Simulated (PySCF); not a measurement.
# 2-methoxyethanol: NMR shifts and electronic excitations at several levels of theory, part 2 of 3

PySCF 2.14.0. Atoms count from 0. The steps go on from the part before.

## (6) Nuclear shieldings: PBE0/IGLO-III

What the job is given:

```
{"job": {"kind": "nmr", "xc": "PBE0", "basis": "IGLO-III", "pop": true}, "charge": 0, "multiplicity": 1}
C      1.822403     0.230037     0.646812
O      0.433398     0.124261     0.677418
C     -0.126406    -0.411470    -0.490857
C     -1.626395    -0.290172    -0.350221
O     -2.004157     1.040221    -0.154281
H      2.309826    -0.758582     0.533140
H      2.150966     0.671539     1.598115
H      2.169945     0.877420    -0.182526
H      0.214705     0.161829    -1.377111
H      0.176194    -1.469305    -0.634004
H     -2.115364    -0.657270    -1.266581
H     -1.956994    -0.942534     0.484334
H     -1.417504     1.371918     0.537981
```

With the program's defaults for keys left out, this is: GIAO PBE0/IGLO-III NMR shielding, non-relativistic, gas phase.

Standard output:

```text
coarse grid: 10392 points
cycle   1  E = -269.2617289911  dE =  5.266e-01  |g| = 7.627e-01  |ddm| = 2.121e+00
cycle   2  E = -269.1226070720  dE =  1.391e-01  |g| = 1.172e+00  |ddm| = 1.546e+00
cycle   3  E = -269.3643851217  dE = -2.418e-01  |g| = 6.879e-02  |ddm| = 1.121e+00
cycle   4  E = -269.3651215910  dE = -7.365e-04  |g| = 2.633e-02  |ddm| = 4.241e-02
cycle   5  E = -269.3652543778  dE = -1.328e-04  |g| = 9.706e-03  |ddm| = 1.797e-02
cycle   6  E = -269.3652695642  dE = -1.519e-05  |g| = 2.562e-03  |ddm| = 6.778e-03
cycle   7  E = -269.3652706695  dE = -1.105e-06  |g| = 6.349e-04  |ddm| = 1.841e-03
final grid: 99016 points
cycle   8  E = -269.3663613412  dE = -9.252e-05  |g| = 1.056e-02  |ddm| = 5.844e-02
cycle   9  E = -269.3663459510  dE =  1.539e-05  |g| = 1.409e-02  |ddm| = 1.055e-02
cycle  10  E = -269.3663813054  dE = -3.535e-05  |g| = 1.408e-03  |ddm| = 6.254e-03
cycle  11  E = -269.3663816807  dE = -3.754e-07  |g| = 2.734e-04  |ddm| = 1.179e-03
cycle  12  E = -269.3663816974  dE = -1.665e-08  |g| = 6.073e-05  |ddm| = 2.163e-04
cycle  13  E = -269.3663816979  dE = -4.915e-10  |g| = 3.159e-05  |ddm| = 4.734e-05
converged SCF energy = -269.3663816979

GIAO shielding tensors (ppm)
atom      isotropic    diamagn.    paramagn.     s11        s22        s33       span
  0 C      123.307     247.404    -124.097     91.247     96.064    182.610     91.362
  1 O      314.168     384.757     -70.589    283.920    307.869    350.715     66.795
  2 C      106.242     251.409    -145.167     81.628     91.896    145.201     63.574
  3 C      119.092     243.403    -124.311     98.995    106.276    152.006     53.011
  4 O      307.443     384.625     -77.182    282.609    313.355    326.366     43.757
  5 H       28.094      29.131      -1.037     24.552     25.771     33.960      9.408
  6 H       27.666      28.110      -0.445     23.923     25.426     33.648      9.725
  7 H       28.190      29.434      -1.244     24.590     26.104     33.877      9.286
  8 H       28.070      31.720      -3.650     24.646     26.888     32.676      8.030
  9 H       28.073      31.271      -3.198     25.023     27.107     32.091      7.069
 10 H       27.992      27.459       0.533     24.285     27.199     32.493      8.208
 11 H       27.541      28.842      -1.301     22.996     26.797     32.830      9.834
 12 H       29.923      30.059      -0.136     19.189     29.903     40.677     21.488
```

It took 37 s on 1 thread of Intel Xeon Platinum 8259CL at 2.50GHz, shared host; peak memory 0.96 GiB.

In short: δ C2 77.5, C3 64.7, C0 60.5, O4 19.7, H10 3.61, H5 3.39 ppm (means over like atoms).

## (7) Nuclear shieldings: PBE0/pcSseg-0

The job, as its differences from that of step 6:

```diff
@@ -1,2 +1,2 @@
-{"job": {"kind": "nmr", "xc": "PBE0", "basis": "IGLO-III", "pop": true}, "charge": 0, "multiplicity": 1}
+{"job": {"kind": "nmr", "xc": "PBE0", "basis": "pcSseg-0", "pop": true}, "charge": 0, "multiplicity": 1}
 C      1.822403     0.230037     0.646812
```

Method: GIAO PBE0/pcSseg-0 NMR shielding, non-relativistic, gas phase.

Standard output:

```text
coarse grid: 10392 points
cycle   1  E = -268.5680313986  dE =  5.361e-01  |g| = 6.687e-01  |ddm| = 3.211e+00
cycle   2  E = -268.4993974110  dE =  6.863e-02  |g| = 9.280e-01  |ddm| = 1.546e+00
cycle   3  E = -268.6515400930  dE = -1.521e-01  |g| = 3.503e-02  |ddm| = 9.297e-01
cycle   4  E = -268.6516822636  dE = -1.422e-04  |g| = 2.582e-02  |ddm| = 5.420e-02
cycle   5  E = -268.6518136208  dE = -1.314e-04  |g| = 3.719e-03  |ddm| = 2.364e-02
cycle   6  E = -268.6518158032  dE = -2.182e-06  |g| = 1.446e-03  |ddm| = 4.963e-03
final grid: 99016 points
cycle   7  E = -268.5982453426  dE = -2.239e-05  |g| = 5.029e-03  |ddm| = 1.793e-02
cycle   8  E = -268.5982425213  dE =  2.821e-06  |g| = 6.498e-03  |ddm| = 8.951e-03
cycle   9  E = -268.5982506210  dE = -8.100e-06  |g| = 5.611e-04  |ddm| = 5.019e-03
cycle  10  E = -268.5982506855  dE = -6.442e-08  |g| = 6.898e-05  |ddm| = 6.504e-04
cycle  11  E = -268.5982506866  dE = -1.163e-09  |g| = 2.623e-05  |ddm| = 1.180e-04
cycle  12  E = -268.5982506867  dE = -1.194e-10  |g| = 5.687e-06  |ddm| = 2.731e-05
converged SCF energy = -268.5982506867

GIAO shielding tensors (ppm)
atom      isotropic    diamagn.    paramagn.     s11        s22        s33       span
  0 C      130.586     244.239    -113.653     97.991    104.783    188.985     90.994
  1 O      338.126     397.696     -59.569    316.694    325.537    372.148     55.454
  2 C      114.338     245.800    -131.462     88.615     99.123    155.276     66.661
  3 C      128.290     243.058    -114.768    109.011    116.408    159.452     50.440
  4 O      323.880     393.836     -69.956    289.750    328.253    353.638     63.888
  5 H       29.470      28.301       1.169     25.607     27.092     35.711     10.105
  6 H       28.724      28.021       0.703     24.396     26.360     35.416     11.020
  7 H       29.513      28.283       1.230     25.527     27.413     35.600     10.073
  8 H       29.403      29.998      -0.595     25.823     28.022     34.366      8.543
  9 H       29.564      30.312      -0.748     25.973     28.516     34.201      8.228
 10 H       29.127      28.887       0.240     24.663     28.148     34.570      9.906
 11 H       28.571      28.621      -0.050     24.108     27.592     34.013      9.905
 12 H       32.364      30.816       1.548     21.975     32.295     42.821     20.846
```

Run time: 5.8 s. Hardware: 1 thread of Intel Xeon Platinum 8259CL at 2.50GHz, shared host; peak memory 0.4 GiB.

Key values: δ C2 79.2, C3 65.2, C0 62.9, O4 14.0, H10 3.98, H5 3.60 ppm (means over like atoms).

## (8) TDDFT and polarisability: HF/def2-SVPD

The job, as its differences from that of step 7:

```diff
@@ -1,2 +1,2 @@
-{"job": {"kind": "nmr", "xc": "PBE0", "basis": "pcSseg-0", "pop": true}, "charge": 0, "multiplicity": 1}
+{"job": {"kind": "uv", "xc": "HF", "basis": "def2-SVPD", "ip": true}, "charge": 0, "multiplicity": 1}
 C      1.822403     0.230037     0.646812
```

Method: TDDFT HF/def2-SVPD, vertical, gas phase, core orbitals frozen in the response.

Standard output:

```text
final grid: 99016 points
cycle   1  E = -267.6703802818  dE =  7.821e-01  |g| = 6.644e-01  |ddm| = 4.003e+00
cycle   2  E = -267.7527987711  dE = -8.242e-02  |g| = 3.520e-01  |ddm| = 9.801e-01
cycle   3  E = -267.7760624196  dE = -2.326e-02  |g| = 6.704e-02  |ddm| = 3.929e-01
cycle   4  E = -267.7772622072  dE = -1.200e-03  |g| = 1.416e-02  |ddm| = 9.830e-02
cycle   5  E = -267.7773255503  dE = -6.334e-05  |g| = 2.968e-03  |ddm| = 2.738e-02
cycle   6  E = -267.7773291718  dE = -3.622e-06  |g| = 8.208e-04  |ddm| = 6.766e-03
cycle   7  E = -267.7773294800  dE = -3.082e-07  |g| = 3.389e-04  |ddm| = 2.148e-03
cycle   8  E = -267.7773295186  dE = -3.865e-08  |g| = 9.421e-05  |ddm| = 5.429e-04
cycle   9  E = -267.7773295229  dE = -4.227e-09  |g| = 1.990e-05  |ddm| = 2.138e-04
cycle  10  E = -267.7773295230  dE = -1.696e-10  |g| = 6.879e-06  |ddm| = 4.780e-05
converged SCF energy = -267.7773295230

Static polarisability (au): isotropic 45.548, principal 41.306 44.145 51.193

Singlet excitations
state   eV       nm        f      main configurations
  1   9.2082    134.6   0.00488   H-1->L+2 0.38, H-1->L 0.16, H->L+2 0.08
  2   9.2933    133.4   0.05488   H->L 0.64, H-1->L 0.14
  3  10.0236    123.7   0.00855   H-1->L+1 0.23, H->L+1 0.22, H->L+2 0.20
  4  10.0986    122.8   0.08701   H->L+2 0.23, H-1->L+2 0.13, H->L+1 0.11
  5  10.2675    120.8   0.02594   H-1->L+1 0.32, H->L+1 0.28, H->L+4 0.11
  6  10.6041    116.9   0.16174   H->L+3 0.33, H-1->L+3 0.14, H-1->L 0.11
  7  10.7179    115.7   0.02196   H-1->L+3 0.33, H->L+3 0.32
  8  10.7922    114.9   0.03980   H-3->L 0.44, H->L+3 0.13
  9  10.8621    114.1   0.01874   H-2->L 0.23, H-2->L+2 0.17, H-2->L+1 0.15
 10  11.0114    112.6   0.02310   H->L+2 0.16, H->L+9 0.14, H->L+5 0.11

Triplet excitations (Tamm-Dancoff, eV): 8.6889 8.8050 9.4477 9.4565
Vertical ionisation energy (delta-SCF) = 9.2930 eV
```

Run time: 16 s. Hardware: 1 thread of Intel Xeon Platinum 8259CL at 2.50GHz, shared host; peak memory 0.72 GiB.

Frontier orbitals and where they lie:

```
orbital      eV                       atoms
 HOMO−3  -13.63   O1 42 %, C0 20 %, H6 10 %
 HOMO−2  -13.36   O4 32 %, C3 24 %, C2 12 %
 HOMO−1  -11.99   O4 42 %, C3 14 %, O1 12 %
   HOMO  -11.89    O1 42 %, C2 12 %, C0 9 %
   LUMO    2.58    C0 31 %, C2 12 %, H5 9 %
 LUMO+1    3.11  C3 19 %, H10 16 %, H9 10 %
 LUMO+2    3.44  O4 29 %, O1 23 %, H12 12 %
```

With each of the 10 states as a Gaussian band of 0.4 eV half-width at 1/e, the curve within the window shown has maxima at 133 nm (ε 2,500), 117 nm (ε 11,000) L/(mol cm). Beyond the last state computed it falls off for lack of states. The curve at chosen wavelengths:

nm, ε (L/mol/cm) and a bar:
```
      110       1434 ####
      111       2501 #######
      113       5708 ################
      114       7539 #####################
      115       9155 #########################
      117      10751 ##############################
      118      10603 ##############################
      120       9162 #########################
      121       8252 #######################
      122       7342 ####################
      124       5522 ###############
      125       4615 #############
      126       3773 ##########
      128       2576 #######
      129       2305 ######
      130       2233 ######
      132       2405 ######
      133       2485 #######
      134       2477 #######
      136       2136 ######
      137       1837 #####
      139       1169 ###
      140        869 ##
      141        616 #
      143        273 
      144        171
```

Ground-state properties from the same run:

```
           property  computed  measured
  dipole moment (D)      2.70      2.04
polarisability (Å³)      6.75         –
 HOMO–LUMO gap (eV)     14.47         –
      −ε(HOMO) (eV)     11.89         –
```

Measured: unstated (gas or solution; conformer average); Muller, Mokrushina, Arlt, J. Chem. Eng. Data 57 (2012) 1231, supporting information.

## (9) Ultraviolet spectrum: LDA/def2-SVPD

The job, as its differences from that of step 8:

```diff
@@ -1,2 +1,2 @@
-{"job": {"kind": "uv", "xc": "HF", "basis": "def2-SVPD", "ip": true}, "charge": 0, "multiplicity": 1}
+{"job": {"kind": "uv", "xc": "LDA", "basis": "def2-SVPD", "ip": true}, "charge": 0, "multiplicity": 1}
 C      1.822403     0.230037     0.646812
```

With the program's defaults for keys left out, this is: TDDFT LDA/def2-SVPD, vertical, gas phase, core orbitals frozen in the response.

Standard output:

```text
coarse grid: 10392 points
cycle   1  E = -266.9880617492  dE =  4.253e-01  |g| = 8.159e-01  |ddm| = 4.485e+00
cycle   2  E = -266.4711456483  dE =  5.169e-01  |g| = 1.800e+00  |ddm| = 2.486e+00
cycle   3  E = -267.1224575416  dE = -6.513e-01  |g| = 1.347e-01  |ddm| = 1.938e+00
cycle   4  E = -267.1255311678  dE = -3.074e-03  |g| = 6.973e-02  |ddm| = 2.220e-01
cycle   5  E = -267.1266474546  dE = -1.116e-03  |g| = 1.598e-02  |ddm| = 7.993e-02
cycle   6  E = -267.1267055083  dE = -5.805e-05  |g| = 3.150e-03  |ddm| = 2.291e-02
cycle   7  E = -267.1267070406  dE = -1.532e-06  |g| = 1.609e-03  |ddm| = 4.065e-03
final grid: 99016 points
cycle   8  E = -267.1923338886  dE = -5.111e-05  |g| = 4.893e-03  |ddm| = 9.326e-02
cycle   9  E = -267.1923207227  dE =  1.317e-05  |g| = 9.323e-03  |ddm| = 1.275e-02
cycle  10  E = -267.1923392931  dE = -1.857e-05  |g| = 1.182e-03  |ddm| = 8.130e-03
cycle  11  E = -267.1923395696  dE = -2.765e-07  |g| = 2.214e-04  |ddm| = 1.136e-03
cycle  12  E = -267.1923395796  dE = -9.935e-09  |g| = 4.379e-05  |ddm| = 2.519e-04
cycle  13  E = -267.1923395798  dE = -2.590e-10  |g| = 2.529e-05  |ddm| = 6.527e-05
converged SCF energy = -267.1923395798

Static polarisability (au): isotropic 53.135, principal 47.638 51.290 60.477

Singlet excitations
state   eV       nm        f      main configurations
  1   6.2597    198.1   0.01730   H->L 0.94
  2   6.2799    197.4   0.02236   H-1->L 0.94
  3   6.8535    180.9   0.00081   H->L+1 0.85
  4   6.8682    180.5   0.00430   H->L+2 0.82, H->L+1 0.11
  5   6.8914    179.9   0.03355   H-1->L+1 0.69, H-1->L+2 0.16, H->L+2 0.11
  6   6.9180    179.2   0.00834   H-1->L+2 0.82, H-1->L+1 0.17
  7   7.4284    166.9   0.05986   H->L+3 0.95
  8   7.4631    166.1   0.02434   H-1->L+3 0.94
  9   7.6463    162.1   0.01244   H->L+4 0.98
 10   7.7382    160.2   0.01083   H-1->L+4 0.94

Triplet excitations (Tamm-Dancoff, eV): 6.1252 6.1492 6.7020 6.7492
Vertical ionisation energy (delta-SCF) = 10.0412 eV
```

It took 56 s on 1 thread of Intel Xeon Platinum 8259CL at 2.50GHz, shared host; peak memory 0.46 GiB.

In short: HOMO -6.33 eV, LUMO -0.14 eV; lowest singlet 6.26 eV.

## (10) Ultraviolet spectrum: PBE/def2-SVPD

The job, as its differences from that of step 9:

```diff
@@ -1,2 +1,2 @@
-{"job": {"kind": "uv", "xc": "LDA", "basis": "def2-SVPD", "ip": true}, "charge": 0, "multiplicity": 1}
+{"job": {"kind": "uv", "xc": "PBE", "basis": "def2-SVPD", "ip": true}, "charge": 0, "multiplicity": 1}
 C      1.822403     0.230037     0.646812
```

With the program's defaults for keys left out, this is: TDDFT PBE/def2-SVPD, vertical, gas phase, core orbitals frozen in the response.

Standard output:

```text
coarse grid: 10392 points
cycle   1  E = -268.8549926206  dE =  4.249e-01  |g| = 8.073e-01  |ddm| = 4.465e+00
cycle   2  E = -268.3673026488  dE =  4.877e-01  |g| = 1.748e+00  |ddm| = 2.616e+00
cycle   3  E = -268.9851018241  dE = -6.178e-01  |g| = 1.264e-01  |ddm| = 2.099e+00
cycle   4  E = -268.9878735004  dE = -2.772e-03  |g| = 6.325e-02  |ddm| = 2.101e-01
cycle   5  E = -268.9888069745  dE = -9.335e-04  |g| = 1.597e-02  |ddm| = 7.659e-02
cycle   6  E = -268.9888659793  dE = -5.900e-05  |g| = 2.719e-03  |ddm| = 2.206e-02
cycle   7  E = -268.9888671663  dE = -1.187e-06  |g| = 1.371e-03  |ddm| = 3.836e-03
final grid: 99016 points
cycle   8  E = -269.0545967821  dE = -2.038e-05  |g| = 1.775e-02  |ddm| = 1.151e-01
cycle   9  E = -269.0544446328  dE =  1.521e-04  |g| = 3.326e-02  |ddm| = 4.133e-02
cycle  10  E = -269.0546586405  dE = -2.140e-04  |g| = 3.047e-03  |ddm| = 2.711e-02
cycle  11  E = -269.0546608338  dE = -2.193e-06  |g| = 2.053e-04  |ddm| = 3.069e-03
cycle  12  E = -269.0546608430  dE = -9.156e-09  |g| = 8.494e-05  |ddm| = 4.292e-04
cycle  13  E = -269.0546608441  dE = -1.090e-09  |g| = 4.293e-05  |ddm| = 1.038e-04
cycle  14  E = -269.0546608444  dE = -3.434e-10  |g| = 6.574e-06  |ddm| = 4.010e-05
converged SCF energy = -269.0546608444

Static polarisability (au): isotropic 52.451, principal 46.975 50.678 59.701

Singlet excitations
state   eV       nm        f      main configurations
  1   6.2270    199.1   0.01740   H->L 0.99
  2   6.2637    197.9   0.01816   H-1->L 1.00
  3   6.7754    183.0   0.00683   H->L+2 0.84, H->L+1 0.14
  4   6.8045    182.2   0.00105   H->L+1 0.82, H->L+2 0.12
  5   6.8365    181.4   0.00364   H-1->L+2 0.97
  6   6.8585    180.8   0.02978   H-1->L+1 0.96
  7   7.3732    168.2   0.04645   H->L+3 0.89, H-1->L+3 0.10
  8   7.4173    167.2   0.03901   H-1->L+3 0.89, H->L+3 0.10
  9   7.6385    162.3   0.00783   H->L+4 0.99
 10   7.7403    160.2   0.00871   H-1->L+4 0.96

Triplet excitations (Tamm-Dancoff, eV): 6.0893 6.1158 6.6151 6.6909
Vertical ionisation energy (delta-SCF) = 9.8919 eV
```

It took 89 s on 1 thread of Intel Xeon Platinum 8259CL at 2.50GHz, shared host; peak memory 0.5 GiB.

Key values: HOMO -6.21 eV, LUMO -0.05 eV; lowest singlet 6.23 eV.

(Continued in part 3 of 3.)
